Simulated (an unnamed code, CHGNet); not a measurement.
**How well does each level of theory give the lattice parameter c of 1T (CdI2-type) HfSe2?**

Reference value: 6.153 Å (measured, temperature not stated, zero-point anharmonic expansion removed (computed with revB86b-DF2); no thermal correction; as tabulated in Björkman (2014), arXiv:1406.2436).

```csv
level (code),value (Å)
CHGNet 0.3.0,6.701
PBE (unnamed code),…
PBE-D4 (unnamed code),6.175
r²SCAN+rVV10 (unnamed code),6.207
PBE0 (unnamed code),6.830
```

Q: Complete the blanks.

A: 
- PBE (unnamed code), value (Å): 7.023

Differences against the reference: CHGNet 0.3.0 +8.91 %, PBE +14.1 %, PBE-D4 +0.36 %, r²SCAN+rVV10 +0.88 %, PBE0 +11.0 %.

The reference's temperature isn't stated, so close values are not ranked against it. Off by more than 1.75 %, or 2.45 % on the side where a correction would as a rule narrow the miss (bounds picked here): PBE (+14.1 %), PBE0 (+11.0 %), CHGNet 0.3.0 (+8.91 %).

The reference isn't brought to a static lattice, while the calculations are for one, so the differences are not the levels' errors alone.  Density-functional levels without +SOC have no spin–orbit coupling. PBE: for a layered or molecular solid the relaxed cell lies over 5 % above the published volume, where the minimum can be shallow. PBE, PBE0: the cell comes from a level without a dispersion term, which matters for the spacing of layers, chains or molecules. Cutoffs and k meshes differ between the levels. The unnamed code's density-functional and Hartree–Fock values are scalar-relativistic unless marked +SOC, with PAW data made under PBE.

Machine-learned potentials (CHGNet 0.3.0) are trained on DFT data: a solid inside that data is no test of them.

Differences are worked out from the printed values.
